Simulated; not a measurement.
Relaxed-ion elastic tensor of CaB₆ in space group Pm-3m (No. 221; Ca on 1b, B on 6e) in GPa (Voigt order), DFT-r²SCAN with PAW potentials; density 2.46 g/cm³, 10.12 Å³ per atom.

```csv
,1,2,3,4,5,6
1,451,6.4,6.4,0.0,0.0,0.0
2,6.4,451,6.4,0.0,0.0,0.0
3,6.4,6.4,451,0.0,0.0,0.0
4,0.0,0.0,0.0,46.0,0.0,0.0
5,0.0,0.0,0.0,0.0,46.0,0.0
6,0.0,0.0,0.0,0.0,0.0,46.0
```

Problem. Is the crystal mechanically stable?

Solution. Yes: the smallest eigenvalue of C is 46.0 GPa.

Problem. Work out the Voigt, Reuss and Hill averages.

Solution. K_V = 155, K_R = 155, K_H = 155; G_V = 117, G_R = 67.4, G_H = 92.0 GPa.

Problem. Give Young's modulus, Poisson's ratio, Pugh's ratio and the universal anisotropy index.

Solution. E = 9KG/(3K + G) = 230 GPa; ν = 0.25; K/G = 1.68 (near the Pugh limit of 1.75, no verdict); A_U = 5G_V/G_R + K_V/K_R − 6 = 3.65.

Problem. Estimate the sound speeds and the Debye temperature.

Solution. v_l = √((K + 4G/3)/ρ) = 10600 m/s, v_t = √(G/ρ) = 6110 m/s, mean 6790 m/s; Θ = (h/k)(3n/4πV)^(1/3) v_m = 934 K.

Problem. Give the Zener ratio and Young's modulus along [100], [110] and [111].

Solution. A = 2C44/(C11 − C12) = 0.21; 1/E = S11 − 2(S11 − S12 − S44/2)Γ with Γ = 0, 1/4, 1/3 gives 451, 153, 126 GPa.

The cell was relaxed with r²SCAN under the symmetry of its start. The measured gap is 1.00 eV (temperature not stated; as given in Zhigang Wu, D. J. Singh, R. E. Cohen, Physical Review B (2004), arXiv:cond-mat/0401246), which this level misses. As this level gives no gap, shear constants depend on the k-mesh and smearing (Fermi–Dirac, 0.1 eV here).

Potentials: the later of the program's two PAW sets.
